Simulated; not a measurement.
# AlSiH5 (singlet): PBE-QIDH, RKS PBE0, RPA-PBE over a scan of the distance Al1–H4 along a hydrogen transfer, cc-pVDZ, part 2 of 3

Gaussian basis; cc-pVDZ, all electrons in the functionals, frozen cores in the correlation of double hybrids and RPA. Earlier steps stand in the parts before.

## 10. PBE-QIDH, 2.482 Å

The input, in.yaml:

```yaml
crystal:
  periodic: [false, false, false]
  atoms:
    - {symbol: Al, position_ang: [-1.999692, 0.029322, 0.000000]}
    - {symbol: H, position_ang: [-2.792615, 1.402706, 0.000000]}
    - {symbol: H, position_ang: [-2.792616, -1.344062, 0.000000]}
    - {symbol: H, position_ang: [0.482308, 0.029322, 0.000000]}
    - {symbol: Si, position_ang: [1.922308, 0.029322, 0.000000]}
    - {symbol: H, position_ang: [2.534488, -0.844962, 1.090012]}
    - {symbol: H, position_ang: [2.534488, -0.844962, -1.090012]}
basis:
  gaussian: {orbitals: cc-pVDZ}
magnetization: {spin_polarized: true, initial_magnetization: 0}
hamiltonian: {xc: {name: PBE-QIDH}}
correlation: {electrons: outside_noble_gas}
```

Run with:

```console
$ dft run in.yaml --threads 1 --pin off --events-out ev --progress --plain --max-ram 2393MiB
```

What it wrote (excerpt; [...] marks lines left out):

```text
Functional definition: PBE-QIDH
  name "PBE-QIDH"
  cite "Brémond, Sancho-García, Pérez-Jiménez & Adamo, J. Chem. Phys. 141, 031101 (2014) doi:10.1063/1.4890314"
  cite "Perdew, Burke & Ernzerhof, Phys. Rev. Lett. 77, 3865 (1996) doi:10.1103/PhysRevLett.77.3865"
[...]
577 factors; integrals over basis functions are off by at most 1.3e-3 eV
[...]
mean field -14538.27782531 eV, -534.2718556814 hartree, gradient 1.3e-6 eV, S^2 0.924602; 7 other end points of the search recorded, 0 dependent functions left out
10 core orbitals not correlated: weight in the atoms' cores, before any rotation towards them, 1.000 or more for the frozen orbitals, at most 0.000 for the correlated occupied ones
reference -14538.27784007 eV, -534.2718562240 hartree; 6, 6 occupied and 45, 45 virtual orbitals, 577 factors
second order -4.94647548 eV of doubles, -0.00000000 eV of singles
Total energy: -14539.92666523 eV, -534.3324494311 hartree
```

Run time: 5.5 s. Hardware: 1 thread of AMD EPYC 9B14, shared host.

From the report: ⟨S²⟩ of the determinant 0.925 (pure singlet: 0.00). The determinant is far from a pure spin state, so its energy mixes those of several spin states (harmless only where they are near-degenerate, as at dissociation).

From 1.970 Å: +0.252 eV.

## 11. RKS PBE0, 1.475 Å

The input, in.yaml:

```yaml
crystal:
  periodic: [false, false, false]
  atoms:
    - {symbol: Al, position_ang: [-1.982805, 0.029322, 0.000000]}
    - {symbol: H, position_ang: [-2.775729, 1.402706, 0.000000]}
    - {symbol: H, position_ang: [-2.775729, -1.344062, 0.000000]}
    - {symbol: H, position_ang: [-0.507805, 0.029322, 0.000000]}
    - {symbol: Si, position_ang: [1.939195, 0.029322, 0.000000]}
    - {symbol: H, position_ang: [2.551375, -0.844962, 1.090012]}
    - {symbol: H, position_ang: [2.551375, -0.844962, -1.090012]}
basis:
  gaussian: {orbitals: cc-pVDZ}
hamiltonian: {xc: {name: PBE0}}
```

The command is unchanged.

What it wrote (excerpt; [...] marks lines left out):

```text
Functional definition: PBE0
  name "PBE0"
  cite "Adamo & Barone, J. Chem. Phys. 110, 6158 (1999) doi:10.1063/1.478522"
  cite "Perdew, Burke & Ernzerhof, Phys. Rev. Lett. 77, 3865 (1996) doi:10.1103/PhysRevLett.77.3865"
  parent pbe
[...]
579 factors; integrals over basis functions are off by at most 1.1e-3 eV
[...]
mean field -14545.60878779 eV, -534.5412635836 hartree, gradient 6.1e-5 eV, S^2 0.000000; 0 other end points of the search recorded, 0 dependent functions left out
reference -14545.60882279 eV, -534.5412648697 hartree; 16, 16 occupied and 45, 45 virtual orbitals, 579 factors
Total energy: -14545.60882279 eV, -534.5412648697 hartree
```

It took 0.78 s on 1 thread of AMD EPYC 9B14, shared host.

## 12. RKS PBE0, 1.586 Å

The input, in.yaml:

```yaml
crystal:
  periodic: [false, false, false]
  atoms:
    - {symbol: Al, position_ang: [-1.984664, 0.029322, 0.000000]}
    - {symbol: H, position_ang: [-2.777588, 1.402706, 0.000000]}
    - {symbol: H, position_ang: [-2.777588, -1.344062, 0.000000]}
    - {symbol: H, position_ang: [-0.398817, 0.029322, 0.000000]}
    - {symbol: Si, position_ang: [1.937336, 0.029322, 0.000000]}
    - {symbol: H, position_ang: [2.549516, -0.844962, 1.090012]}
    - {symbol: H, position_ang: [2.549516, -0.844962, -1.090012]}
basis:
  gaussian: {orbitals: cc-pVDZ}
hamiltonian: {xc: {name: PBE0}}
```

The command is unchanged.

What it wrote (excerpt; [...] marks lines left out):

```text
Functional definition: PBE0
  name "PBE0"
  cite "Adamo & Barone, J. Chem. Phys. 110, 6158 (1999) doi:10.1063/1.478522"
  cite "Perdew, Burke & Ernzerhof, Phys. Rev. Lett. 77, 3865 (1996) doi:10.1103/PhysRevLett.77.3865"
  parent pbe
[...]
579 factors; integrals over basis functions are off by at most 1.1e-3 eV
[...]
mean field -14545.75415719 eV, -534.5466058104 hartree, gradient 1.8e-5 eV, S^2 0.000000; 0 other end points of the search recorded, 0 dependent functions left out
reference -14545.75419219 eV, -534.5466070968 hartree; 16, 16 occupied and 45, 45 virtual orbitals, 579 factors
Total energy: -14545.75419219 eV, -534.5466070968 hartree
```

Wall time 0.78 s (1 thread of AMD EPYC 9B14, shared host).

## 13. RKS PBE0, 1.714 Å

The input, in.yaml:

```yaml
crystal:
  periodic: [false, false, false]
  atoms:
    - {symbol: Al, position_ang: [-1.986813, 0.029322, 0.000000]}
    - {symbol: H, position_ang: [-2.779737, 1.402706, 0.000000]}
    - {symbol: H, position_ang: [-2.779737, -1.344062, 0.000000]}
    - {symbol: H, position_ang: [-0.272813, 0.029322, 0.000000]}
    - {symbol: Si, position_ang: [1.935187, 0.029322, 0.000000]}
    - {symbol: H, position_ang: [2.547367, -0.844962, 1.090012]}
    - {symbol: H, position_ang: [2.547367, -0.844962, -1.090012]}
basis:
  gaussian: {orbitals: cc-pVDZ}
hamiltonian: {xc: {name: PBE0}}
```

The command is unchanged.

What it wrote (excerpt; [...] marks lines left out):

```text
Functional definition: PBE0
  name "PBE0"
  cite "Adamo & Barone, J. Chem. Phys. 110, 6158 (1999) doi:10.1063/1.478522"
  cite "Perdew, Burke & Ernzerhof, Phys. Rev. Lett. 77, 3865 (1996) doi:10.1103/PhysRevLett.77.3865"
  parent pbe
[...]
579 factors; integrals over basis functions are off by at most 1.4e-3 eV
[...]
mean field -14545.74681564 eV, -534.5463360136 hartree, gradient 2.2e-5 eV, S^2 0.000000; 0 other end points of the search recorded, 0 dependent functions left out
reference -14545.74685063 eV, -534.5463372992 hartree; 16, 16 occupied and 45, 45 virtual orbitals, 579 factors
Total energy: -14545.74685063 eV, -534.5463372992 hartree
```

Wall time 0.78 s (1 thread of AMD EPYC 9B14, shared host).

## 14. RKS PBE0, 1.842 Å

The input, in.yaml:

```yaml
crystal:
  periodic: [false, false, false]
  atoms:
    - {symbol: Al, position_ang: [-1.988960, 0.029322, 0.000000]}
    - {symbol: H, position_ang: [-2.781883, 1.402706, 0.000000]}
    - {symbol: H, position_ang: [-2.781884, -1.344062, 0.000000]}
    - {symbol: H, position_ang: [-0.146960, 0.029322, 0.000000]}
    - {symbol: Si, position_ang: [1.933040, 0.029322, 0.000000]}
    - {symbol: H, position_ang: [2.545221, -0.844962, 1.090012]}
    - {symbol: H, position_ang: [2.545221, -0.844962, -1.090012]}
basis:
  gaussian: {orbitals: cc-pVDZ}
hamiltonian: {xc: {name: PBE0}}
```

The command is unchanged.

What it wrote (excerpt; [...] marks lines left out):

```text
Functional definition: PBE0
  name "PBE0"
  cite "Adamo & Barone, J. Chem. Phys. 110, 6158 (1999) doi:10.1063/1.478522"
  cite "Perdew, Burke & Ernzerhof, Phys. Rev. Lett. 77, 3865 (1996) doi:10.1103/PhysRevLett.77.3865"
  parent pbe
[...]
579 factors; integrals over basis functions are off by at most 1.6e-3 eV
[...]
mean field -14545.64381158 eV, -534.5425506842 hartree, gradient 7.5e-5 eV, S^2 0.000000; 0 other end points of the search recorded, 0 dependent functions left out
reference -14545.64384649 eV, -534.5425519671 hartree; 16, 16 occupied and 45, 45 virtual orbitals, 579 factors
Total energy: -14545.64384649 eV, -534.5425519671 hartree
```

Wall time 0.81 s (1 thread of AMD EPYC 9B14, shared host).

## 15. RKS PBE0, 1.970 Å

The input, in.yaml:

```yaml
crystal:
  periodic: [false, false, false]
  atoms:
    - {symbol: Al, position_ang: [-1.991106, 0.029322, 0.000000]}
    - {symbol: H, position_ang: [-2.784030, 1.402706, 0.000000]}
    - {symbol: H, position_ang: [-2.784030, -1.344062, 0.000000]}
    - {symbol: H, position_ang: [-0.021106, 0.029322, 0.000000]}
    - {symbol: Si, position_ang: [1.930894, 0.029322, 0.000000]}
    - {symbol: H, position_ang: [2.543074, -0.844962, 1.090012]}
    - {symbol: H, position_ang: [2.543074, -0.844962, -1.090012]}
basis:
  gaussian: {orbitals: cc-pVDZ}
hamiltonian: {xc: {name: PBE0}}
```

The command is unchanged.

What it wrote (excerpt; [...] marks lines left out):

```text
Functional definition: PBE0
  name "PBE0"
  cite "Adamo & Barone, J. Chem. Phys. 110, 6158 (1999) doi:10.1063/1.478522"
  cite "Perdew, Burke & Ernzerhof, Phys. Rev. Lett. 77, 3865 (1996) doi:10.1103/PhysRevLett.77.3865"
  parent pbe
[...]
580 factors; integrals over basis functions are off by at most 1.7e-3 eV
[...]
mean field -14545.51027652 eV, -534.5376433610 hartree, gradient 2.2e-5 eV, S^2 0.000000; 0 other end points of the search recorded, 0 dependent functions left out
reference -14545.51031129 eV, -534.5376446388 hartree; 16, 16 occupied and 45, 45 virtual orbitals, 580 factors
Total energy: -14545.51031129 eV, -534.5376446388 hartree
```

Run time: 0.81 s. Hardware: 1 thread of AMD EPYC 9B14, shared host.

## 16. RKS PBE0, 2.098 Å

The input, in.yaml:

```yaml
crystal:
  periodic: [false, false, false]
  atoms:
    - {symbol: Al, position_ang: [-1.993253, 0.029322, 0.000000]}
    - {symbol: H, position_ang: [-2.786176, 1.402706, 0.000000]}
    - {symbol: H, position_ang: [-2.786177, -1.344062, 0.000000]}
    - {symbol: H, position_ang: [0.104747, 0.029322, 0.000000]}
    - {symbol: Si, position_ang: [1.928747, 0.029322, 0.000000]}
    - {symbol: H, position_ang: [2.540928, -0.844962, 1.090012]}
    - {symbol: H, position_ang: [2.540928, -0.844962, -1.090012]}
basis:
  gaussian: {orbitals: cc-pVDZ}
hamiltonian: {xc: {name: PBE0}}
```

Same command.

What it wrote (excerpt; [...] marks lines left out):

```text
Functional definition: PBE0
  name "PBE0"
  cite "Adamo & Barone, J. Chem. Phys. 110, 6158 (1999) doi:10.1063/1.478522"
  cite "Perdew, Burke & Ernzerhof, Phys. Rev. Lett. 77, 3865 (1996) doi:10.1103/PhysRevLett.77.3865"
  parent pbe
[...]
581 factors; integrals over basis functions are off by at most 1.6e-3 eV
[...]
mean field -14545.38144247 eV, -534.5329087970 hartree, gradient 1.0e-5 eV, S^2 0.000000; 0 other end points of the search recorded, 0 dependent functions left out
reference -14545.38147706 eV, -534.5329100681 hartree; 16, 16 occupied and 45, 45 virtual orbitals, 581 factors
Total energy: -14545.38147706 eV, -534.5329100681 hartree
```

Wall time 0.81 s (1 thread of AMD EPYC 9B14, shared host).

From 1.970 Å: +0.129 eV.

## 17. RKS PBE0, 2.226 Å

The input, in.yaml:

```yaml
crystal:
  periodic: [false, false, false]
  atoms:
    - {symbol: Al, position_ang: [-1.995399, 0.029322, 0.000000]}
    - {symbol: H, position_ang: [-2.788322, 1.402706, 0.000000]}
    - {symbol: H, position_ang: [-2.788323, -1.344062, 0.000000]}
    - {symbol: H, position_ang: [0.230601, 0.029322, 0.000000]}
    - {symbol: Si, position_ang: [1.926601, 0.029322, 0.000000]}
    - {symbol: H, position_ang: [2.538781, -0.844962, 1.090012]}
    - {symbol: H, position_ang: [2.538781, -0.844962, -1.090012]}
basis:
  gaussian: {orbitals: cc-pVDZ}
hamiltonian: {xc: {name: PBE0}}
```

Launched as before.

What it wrote (excerpt; [...] marks lines left out):

```text
Functional definition: PBE0
  name "PBE0"
  cite "Adamo & Barone, J. Chem. Phys. 110, 6158 (1999) doi:10.1063/1.478522"
  cite "Perdew, Burke & Ernzerhof, Phys. Rev. Lett. 77, 3865 (1996) doi:10.1103/PhysRevLett.77.3865"
  parent pbe
[...]
578 factors; integrals over basis functions are off by at most 1.4e-3 eV
[...]
mean field -14545.25767498 eV, -534.5283604259 hartree, gradient 3.4e-5 eV, S^2 0.000000; 0 other end points of the search recorded, 0 dependent functions left out
reference -14545.25770939 eV, -534.5283616902 hartree; 16, 16 occupied and 45, 45 virtual orbitals, 578 factors
Total energy: -14545.25770939 eV, -534.5283616902 hartree
```

It took 0.84 s on 1 thread of AMD EPYC 9B14, shared host.

From 1.970 Å: +0.253 eV.

## 18. RKS PBE0, 2.354 Å

The input, in.yaml:

```yaml
crystal:
  periodic: [false, false, false]
  atoms:
    - {symbol: Al, position_ang: [-1.997546, 0.029322, 0.000000]}
    - {symbol: H, position_ang: [-2.790469, 1.402706, 0.000000]}
    - {symbol: H, position_ang: [-2.790469, -1.344062, 0.000000]}
    - {symbol: H, position_ang: [0.356454, 0.029322, 0.000000]}
    - {symbol: Si, position_ang: [1.924454, 0.029322, 0.000000]}
    - {symbol: H, position_ang: [2.536635, -0.844962, 1.090012]}
    - {symbol: H, position_ang: [2.536635, -0.844962, -1.090012]}
basis:
  gaussian: {orbitals: cc-pVDZ}
hamiltonian: {xc: {name: PBE0}}
```

The command is unchanged.

What it wrote (excerpt; [...] marks lines left out):

```text
Functional definition: PBE0
  name "PBE0"
  cite "Adamo & Barone, J. Chem. Phys. 110, 6158 (1999) doi:10.1063/1.478522"
  cite "Perdew, Burke & Ernzerhof, Phys. Rev. Lett. 77, 3865 (1996) doi:10.1103/PhysRevLett.77.3865"
  parent pbe
[...]
578 factors; integrals over basis functions are off by at most 1.2e-3 eV
[...]
mean field -14545.09572698 eV, -534.5224089465 hartree, gradient 1.1e-5 eV, S^2 0.000000; 0 other end points of the search recorded, 0 dependent functions left out
reference -14545.09576124 eV, -534.5224102054 hartree; 16, 16 occupied and 45, 45 virtual orbitals, 578 factors
Total energy: -14545.09576124 eV, -534.5224102054 hartree
```

It took 0.81 s on 1 thread of AMD EPYC 9B14, shared host.

From 1.970 Å: +0.415 eV.

## 19. RKS PBE0, 2.482 Å

The input, in.yaml:

```yaml
crystal:
  periodic: [false, false, false]
  atoms:
    - {symbol: Al, position_ang: [-1.999692, 0.029322, 0.000000]}
    - {symbol: H, position_ang: [-2.792615, 1.402706, 0.000000]}
    - {symbol: H, position_ang: [-2.792616, -1.344062, 0.000000]}
    - {symbol: H, position_ang: [0.482308, 0.029322, 0.000000]}
    - {symbol: Si, position_ang: [1.922308, 0.029322, 0.000000]}
    - {symbol: H, position_ang: [2.534488, -0.844962, 1.090012]}
    - {symbol: H, position_ang: [2.534488, -0.844962, -1.090012]}
basis:
  gaussian: {orbitals: cc-pVDZ}
hamiltonian: {xc: {name: PBE0}}
```

The command is unchanged.

What it wrote (excerpt; [...] marks lines left out):

```text
Functional definition: PBE0
  name "PBE0"
  cite "Adamo & Barone, J. Chem. Phys. 110, 6158 (1999) doi:10.1063/1.478522"
  cite "Perdew, Burke & Ernzerhof, Phys. Rev. Lett. 77, 3865 (1996) doi:10.1103/PhysRevLett.77.3865"
  parent pbe
[...]
577 factors; integrals over basis functions are off by at most 1.3e-3 eV
[...]
mean field -14544.79871692 eV, -534.5114940282 hartree, gradient 7.1e-6 eV, S^2 0.000000; 0 other end points of the search recorded, 0 dependent functions left out
reference -14544.79875108 eV, -534.5114952834 hartree; 16, 16 occupied and 45, 45 virtual orbitals, 577 factors
Total energy: -14544.79875108 eV, -534.5114952834 hartree
```

It took 0.84 s on 1 thread of AMD EPYC 9B14, shared host.

From 1.970 Å: +0.712 eV.

## 20. RPA-PBE, 1.475 Å

The input, in.yaml:

```yaml
crystal:
  periodic: [false, false, false]
  atoms:
    - {symbol: Al, position_ang: [-1.982805, 0.029322, 0.000000]}
    - {symbol: H, position_ang: [-2.775729, 1.402706, 0.000000]}
    - {symbol: H, position_ang: [-2.775729, -1.344062, 0.000000]}
    - {symbol: H, position_ang: [-0.507805, 0.029322, 0.000000]}
    - {symbol: Si, position_ang: [1.939195, 0.029322, 0.000000]}
    - {symbol: H, position_ang: [2.551375, -0.844962, 1.090012]}
    - {symbol: H, position_ang: [2.551375, -0.844962, -1.090012]}
basis:
  gaussian: {orbitals: cc-pVDZ}
magnetization: {spin_polarized: true, initial_magnetization: 0}
hamiltonian: {xc: {name: PBE}}
correlation: {method: rpa, electrons: outside_noble_gas}
```

Launched as before.

What it wrote (excerpt; [...] marks lines left out):

```text
Functional definition: PBE
  name "PBE"
  cite "Perdew, Burke & Ernzerhof, Phys. Rev. Lett. 77, 3865 (1996) doi:10.1103/PhysRevLett.77.3865"
  parent pbe
[...]
579 factors; integrals over basis functions are off by at most 1.1e-3 eV
[...]
mean field -14543.98451168 eV, -534.4815725375 hartree, gradient 4.7e-6 eV, S^2 0.000000; 3 other end points of the search recorded, 0 dependent functions left out
10 core orbitals not correlated: weight in the atoms' cores, before any rotation towards them, 1.000 or more for the frozen orbitals, at most 0.000 for the correlated occupied ones
reference -14520.43638264 eV, -533.6161947567 hartree; 6, 6 occupied and 45, 45 virtual orbitals, 579 factors
Total energy: -14530.95803257 eV, -534.0028582598 hartree
```

Run time: 2.1 s. Hardware: 1 thread of AMD EPYC 9B14, shared host.

From the report: ⟨S²⟩ of the determinant 0.000 (pure singlet: 0.00).

(Continued in part 3 of 3.)
